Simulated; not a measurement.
# C₂H₃FS: a spread of methods and bases, part 2 of 2

Gaussian basis; the settings change from run to run. Earlier steps stand in the parts before.

## 7. B2GP-PLYP/6-31G*

This run has atoms shaken by 0.15 Å, relativity set to none, the search for lower states set to full.

Input file in.yaml:

```yaml
crystal:
  periodic: [false, false, false]
  atoms:
    - {symbol: F, position_ang: [-0.920041, -0.975091, -1.032356]}
    - {symbol: C, position_ang: [-0.530788, -0.779541, -0.045246]}
    - {symbol: C, position_ang: [0.378079, 0.122371, 0.680689]}
    - {symbol: S, position_ang: [1.327026, 1.369038, -0.512773]}
    - {symbol: H, position_ang: [-1.183124, -1.160134, 0.888530]}
    - {symbol: H, position_ang: [0.308164, 0.558808, 1.715839]}
    - {symbol: H, position_ang: [0.704833, 0.991405, -1.761533]}
basis:
  gaussian: {orbitals: "6-31G*"}
hamiltonian: {xc: {name: B2GP-PLYP}, pseudopotentials: {relativity: none}}
scf: {lower_state_search: full}
output: {forces: true}
```

The run is started by

```sh
$ dft run in.yaml --threads 2 --pin off --events-out ev --progress --plain --max-ram 4352MiB
```

What it wrote (excerpt; [...] marks lines left out):

```text
Functional definition: B2GP-PLYP
  name "B2GP-PLYP"
  cite "Karton, Tarnopolsky, Lamère, Schatz & Martin, J. Phys. Chem. A 112, 12868 (2008) doi:10.1021/jp801805p"
  cite "Becke, Phys. Rev. A 38, 3098 (1988) doi:10.1103/PhysRevA.38.3098"
  cite "Lee, Yang & Parr, Phys. Rev. B 37, 785 (1988) doi:10.1103/PhysRevB.37.785"
[...]
678 factors; integrals over basis functions are off by at most 7.8e-4 eV
[...]
mean field -15651.62347070 eV, -575.1865534969 hartree, gradient 7.8e-6 eV, S^2 0.000000; 0 other end points of the search recorded, 0 dependent functions left out; unrestricted orbitals would lower it
8 core orbitals not correlated: weight in the atoms' cores, before any rotation towards them, 1.000 or more for the frozen orbitals, at most 0.000 for the correlated occupied ones
reference -15651.62356305 eV, -575.1865568905 hartree; 12, 12 occupied and 50, 50 virtual orbitals, 678 factors
second order -17.37206724 eV of doubles, -0.00000000 eV of singles
[...]
Total energy: -15657.87750725 eV, -575.4163851010 hartree
Atom 0 at    -0.920041    -0.975091    -1.032356 Å, force    -7.088254    -4.011601   -23.328813 eV/Å
Atom 1 at    -0.530788    -0.779541    -0.045246 Å, force     8.223989     6.775011    30.883407 eV/Å
Atom 2 at     0.378079     0.122371     0.680689 Å, force    -1.356989     0.117312    -5.862242 eV/Å
Atom 3 at     1.327026     1.369038    -0.512773 Å, force    -1.358501    -1.637588    -0.239659 eV/Å
Atom 4 at    -1.183124    -1.160134     0.888530 Å, force     0.940879    -0.210614    -2.129821 eV/Å
Atom 5 at     0.308164     0.558808     1.715839 Å, force    -0.112657    -1.457213    -1.269731 eV/Å
Atom 6 at     0.704833     0.991405    -1.761533 Å, force     0.751532     0.424693     1.946859 eV/Å
Dipole moment:    -0.447841    -0.308917    -0.021475 e Å
```

It took 2.6 s on 2 threads of Arm Neoverse V2, shared host.

Largest force 32.670 eV/Å, dipole 2.62 D.

## 8. CAM-B3LYP/def2-SVPD

This run has coordinates scaled by 1.12, D4 dispersion.

Input file in.yaml:

```yaml
crystal:
  periodic: [false, false, false]
  atoms:
    - {symbol: F, position_ang: [-0.839908, -1.135579, -1.238092]}
    - {symbol: C, position_ang: [-0.640552, -0.766276, 0.202886]}
    - {symbol: C, position_ang: [0.256305, 0.339441, 0.612356]}
    - {symbol: S, position_ang: [1.316659, 1.496400, -0.544948]}
    - {symbol: H, position_ang: [-1.279853, -1.458112, 0.964959]}
    - {symbol: H, position_ang: [0.364367, 0.576626, 1.796261]}
    - {symbol: H, position_ang: [0.891526, 0.871453, -1.844492]}
basis:
  gaussian: {orbitals: def2-SVPD}
hamiltonian: {xc: {name: CAM-B3LYP}, dispersion: d4}
output: {forces: true}
```

The command is unchanged.

What it wrote (excerpt; [...] marks lines left out):

```text
Functional definition: CAM-B3LYP
  name "CAM-B3LYP"
  cite "Yanai, Tew & Handy, Chem. Phys. Lett. 393, 51 (2004) doi:10.1016/j.cplett.2004.06.011"
  cite "Iikura, Tsuneda, Yanai & Hirao, J. Chem. Phys. 115, 3540 (2001) doi:10.1063/1.1383587"
  cite "Becke, Phys. Rev. A 38, 3098 (1988) doi:10.1103/PhysRevA.38.3098"
  cite "Lee, Yang & Parr, Phys. Rev. B 37, 785 (1988) doi:10.1103/PhysRevB.37.785"
  cite "Vosko, Wilk & Nusair, Can. J. Phys. 58, 1200 (1980) doi:10.1139/p80-159"
[...]
  # Exact exchange under (alpha + beta erf(omega r))/r, Becke's under what is left of 1/r.
[...]
990 factors; their error is unknown
375 factors; integrals over basis functions are off by at most 2.8e-5 eV
[...]
mean field -15663.92492339 eV, -575.6386235448 hartree, gradient 2.3e-5 eV, S^2 0.000000; 0 other end points of the search recorded, 0 dependent functions left out
[...]
reference -15663.92505048 eV, -575.6386282155 hartree; 20, 20 occupied and 94, 94 virtual orbitals, 990 factors
Total energy: -15664.02371927 eV, -575.6422542266 hartree
Atom 0 at    -0.839908    -1.135579    -1.238092 Å, force     0.693112     1.204721     4.145304 eV/Å
Atom 1 at    -0.640552    -0.766276     0.202886 Å, force     1.960587     2.353171     0.198848 eV/Å
Atom 2 at     0.256305     0.339441     0.612356 Å, force    -2.235930    -2.747253    -0.920993 eV/Å
Atom 3 at     1.316659     1.496400    -0.544948 Å, force    -2.507206    -3.039434    -0.591237 eV/Å
Atom 4 at    -1.279853    -1.458112     0.964959 Å, force     1.679927     1.798455    -2.218203 eV/Å
Atom 5 at     0.364367     0.576626     1.796261 Å, force    -0.298737    -0.642223    -3.123495 eV/Å
Atom 6 at     0.891526     0.871453    -1.844492 Å, force     0.708247     1.072563     2.509775 eV/Å
Dipole moment:    -0.023061     0.004625     0.350381 e Å
```

Run time: 2 s. Hardware: 2 threads of Arm Neoverse V2, shared host.

Largest force 4.372 eV/Å, dipole 1.69 D.

## 9. B2GP-PLYP/STO-3G

This run has charge +1, multiplicity 2, the search for lower states set to full.

Input file in.yaml:

```yaml
crystal:
  periodic: [false, false, false]
  atoms:
    - {symbol: F, position_ang: [-0.749918, -1.013910, -1.105440]}
    - {symbol: C, position_ang: [-0.571922, -0.684175, 0.181148]}
    - {symbol: C, position_ang: [0.228844, 0.303072, 0.546746]}
    - {symbol: S, position_ang: [1.175589, 1.336071, -0.486561]}
    - {symbol: H, position_ang: [-1.142726, -1.301886, 0.861570]}
    - {symbol: H, position_ang: [0.325328, 0.514844, 1.603804]}
    - {symbol: H, position_ang: [0.796006, 0.778083, -1.646868]}
basis:
  gaussian: {orbitals: STO-3G}
total_charge: 1
magnetization: {spin_polarized: true, initial_magnetization: 1}
hamiltonian: {xc: {name: B2GP-PLYP}}
scf: {lower_state_search: full}
output: {forces: true}
```

Launched as before.

What it wrote (excerpt; [...] marks lines left out):

```text
Functional definition: B2GP-PLYP
  name "B2GP-PLYP"
  cite "Karton, Tarnopolsky, Lamère, Schatz & Martin, J. Phys. Chem. A 112, 12868 (2008) doi:10.1021/jp801805p"
  cite "Becke, Phys. Rev. A 38, 3098 (1988) doi:10.1103/PhysRevA.38.3098"
  cite "Lee, Yang & Parr, Phys. Rev. B 37, 785 (1988) doi:10.1103/PhysRevB.37.785"
[...]
349 factors; integrals over basis functions are off by at most 4.7e-5 eV
[...]
mean field -15466.71441070 eV, -568.3912708778 hartree, gradient 6.0e-6 eV, S^2 0.786426; 3 other end points of the search recorded, 0 dependent functions left out
8 core orbitals not correlated: weight in the atoms' cores, before any rotation towards them, 1.000 or more for the frozen orbitals, at most 0.000 for the correlated occupied ones
reference -15466.71448337 eV, -568.3912735482 hartree; 12, 11 occupied and 7, 8 virtual orbitals, 349 factors
second order -5.57561524 eV of doubles, -0.00000000 eV of singles
[...]
Total energy: -15468.72170485 eV, -568.4650375772 hartree
Atom 0 at    -0.749918    -1.013910    -1.105440 Å, force     0.033897     0.025677    -0.159908 eV/Å
Atom 1 at    -0.571922    -0.684175     0.181148 Å, force    -2.288415    -2.983267    -2.813065 eV/Å
Atom 2 at     0.228844     0.303072     0.546746 Å, force     3.119968     3.787631     0.777049 eV/Å
Atom 3 at     1.175589     1.336071    -0.486561 Å, force    -0.022397     0.082692     1.192767 eV/Å
Atom 4 at    -1.142726    -1.301886     0.861570 Å, force    -0.607906    -0.618094     1.156028 eV/Å
Atom 5 at     0.325328     0.514844     1.603804 Å, force     0.120913     0.210577     0.732562 eV/Å
Atom 6 at     0.796006     0.778083    -1.646868 Å, force    -0.356060    -0.505216    -0.885432 eV/Å
Dipole moment:     0.042403     0.060187     0.105377 e Å
```

Wall time 2.5 s (2 threads of Arm Neoverse V2, shared host).

Largest force 4.968 eV/Å, ⟨S²⟩ 0.786.

## 10. wB97X-V/pcseg-2

This run has charge -1, multiplicity 2, atoms shaken by 0.15 Å.

Input file in.yaml:

```yaml
crystal:
  periodic: [false, false, false]
  atoms:
    - {symbol: F, position_ang: [-0.656336, -1.158772, -1.093610]}
    - {symbol: C, position_ang: [-0.476405, -0.641791, 0.253670]}
    - {symbol: C, position_ang: [0.313083, 0.211822, 0.650201]}
    - {symbol: S, position_ang: [1.553512, 1.528193, -0.222612]}
    - {symbol: H, position_ang: [-0.907449, -1.245563, 0.676165]}
    - {symbol: H, position_ang: [0.322222, 0.622297, 1.582600]}
    - {symbol: H, position_ang: [0.716483, 0.779324, -1.616491]}
basis:
  gaussian: {orbitals: pcseg-2}
total_charge: -1
magnetization: {spin_polarized: true, initial_magnetization: 1}
hamiltonian: {xc: {name: wB97X-V}}
output: {forces: true}
```

Same command.

What it wrote (excerpt; [...] marks lines left out):

```text
Functional definition: wB97X-V
  name "wB97X-V"
  cite "Mardirossian & Head-Gordon, Phys. Chem. Chem. Phys. 16, 9904 (2014) doi:10.1039/C3CP54374A"
  cite "Becke, J. Chem. Phys. 107, 8554 (1997) doi:10.1063/1.475007"
  cite "Vydrov & Van Voorhis, J. Chem. Phys. 133, 244103 (2010) doi:10.1063/1.3521275"
[...]
      + integral(e_c_pw_opposite_spin*poly(b97_u_opposite, cos0, cos1)) + vv10(b, c)
886 factors; their error is unknown
204 factors; integrals over basis functions are off by at most 2.2e-5 eV
[...]
mean field -15668.92742930 eV, -575.8224622463 hartree, gradient 5.6e-5 eV, S^2 0.759026; 2 other end points of the search recorded, 0 dependent functions left out
[...]
reference -15668.92742874 eV, -575.8224622256 hartree; 21, 20 occupied and 145, 146 virtual orbitals, 886 factors
Total energy: -15668.92742874 eV, -575.8224622256 hartree
Atom 0 at    -0.656336    -1.158772    -1.093610 Å, force     0.554387     0.913774     1.113345 eV/Å
Atom 1 at    -0.476405    -0.641791     0.253670 Å, force     3.976223     4.549778   -11.637952 eV/Å
Atom 2 at     0.313083     0.211822     0.650201 Å, force     6.023925     7.146939    -1.863218 eV/Å
Atom 3 at     1.553512     1.528193    -0.222612 Å, force    -1.897367    -2.232119     1.138368 eV/Å
Atom 4 at    -0.907449    -1.245563     0.676165 Å, force    -8.679216   -10.780547     8.962852 eV/Å
Atom 5 at     0.322222     0.622297     1.582600 Å, force    -0.155254     0.099972     2.950223 eV/Å
Atom 6 at     0.716483     0.779324    -1.616491 Å, force     0.177301     0.302204    -0.663618 eV/Å
Dipole moment:    -0.527127    -0.580299     0.736461 e Å
```

It took 14 s on 2 threads of Arm Neoverse V2, shared host; peak memory 0.52 GiB.

Largest force 16.489 eV/Å, ⟨S²⟩ 0.759.

## 11. The runs in one table

```
              level  charge  multiplicity              geometry  functions  energy (eV)   time
   PBE/ANO-RCC-VTZP       0             1                scaled        166   -15698.227  3.8 s
      B3LYP/pcseg-2       0             1  scaled, point charge        166   -15670.639  1.8 s
      SPW92/cc-pVDZ       0             3                shaken         75   -15592.973  3.6 s
      SVWN5/cc-pVTZ       0             1                shaken        166   -15602.243  0.8 s
 PBEsol/aug-cc-pVTZ       0             1               relaxed        257   -15632.416  1.9 s
   B2GP-PLYP/6-31G*       0             1                shaken         70   -15657.878  2.6 s
CAM-B3LYP/def2-SVPD       0             1                scaled        114   -15664.024    2 s
   B2GP-PLYP/STO-3G       1             2               relaxed         27   -15468.722  2.5 s
    wB97X-V/pcseg-2      -1             2                shaken        166   -15668.927   14 s
```

## 12. Results

The summary covers parts 1 to 2.

| quantity | value |
| --- | --- |
| runs | 9 |
| quickest | SVWN5/cc-pVTZ, 0.8 s |
| slowest | wB97X-V/pcseg-2, 14 s |

What this shows: The runs differ in state or geometry as well as level, so their energies can't be set against each other. Run time spans a factor of 18, from SVWN5/cc-pVTZ to wB97X-V/pcseg-2. The jobs differ in tasks and options as well as level.
